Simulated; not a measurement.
# Property card for Te

Te:
```cif
data_Te3
_chemical_formula_sum 'Te3'
_space_group_name_H-M_alt 'P3121'
_space_group_IT_number 152
_space_group_name_Hall 'P 31 2"'
_cell_length_a 4.62501
_cell_length_b 4.62501
_cell_length_c 5.90278
_cell_angle_alpha 90.000
_cell_angle_beta 90.000
_cell_angle_gamma 120.000
loop_
_atom_site_label
_atom_site_type_symbol
_atom_site_symmetry_multiplicity
_atom_site_Wyckoff_symbol
_atom_site_fract_x
_atom_site_fract_y
_atom_site_fract_z
_atom_site_occupancy
Te1 Te 3 a 0.74673 0.74673 0.00000 1
```

Space group P3_121 (No. 152), trigonal Se type; conventional cell a = b = 4.625 Å, c = 5.903 Å, α = β = 90.00°, γ = 120.00°.

Method: the unnamed program at the r²SCAN level (PAW). Structure relaxed to zero pressure with the same functional. Other levels are named where they apply.

### Cell and energy

```
Item                  Value
---------------  ----------
Volume per atom    36.45 Å³
Density          5.81 g/cm³
```

### Electronic structure

```
Property                                                                    Value
----------------------------------------  ---------------------------------------
Band gap                                                       0.55 eV (indirect)
Valence-band maximum                      on the L–H line, 77 % of the way from L
Conduction-band minimum                               at H (2 equivalent valleys)
Smallest direct gap on the standard path                                  0.60 eV
```

Measured values beside these (the calculation is for a static lattice, so differences also hold thermal and zero-point effects unless the basis says static lattice):

| quantity | measured | r²SCAN | basis and source |
|---|---|---|---|
| gap (eV) | 0.33 | 0.55 (no spin–orbit coupling) | compiled measured gap; kind and temperature not stated; temperature not stated; as given in Manish Kothakonda, Aaron D. Kaplan, Eric B. Isaacs et al., ACS Materials Au (2022), arXiv:2208.02841 |
| V (Å³/atom) | 33.30 | 36.45 | static lattice; 0 K; as given in K. Lejaeghere, V. Van Speybroeck, G. Van Oost et al., Critical reviews in solid state and materials sciences (2013), arXiv:1204.2733 |

Symmetry was held in the r²SCAN relaxation. A crystal of weakly bound chains computed without a dispersion correction: the cell and the soft elastic constants depend strongly on that. Scalar-relativistic: spin–orbit coupling is off unless named, which matters more the heavier the elements.

Potentials: the later of the program's two PAW sets.
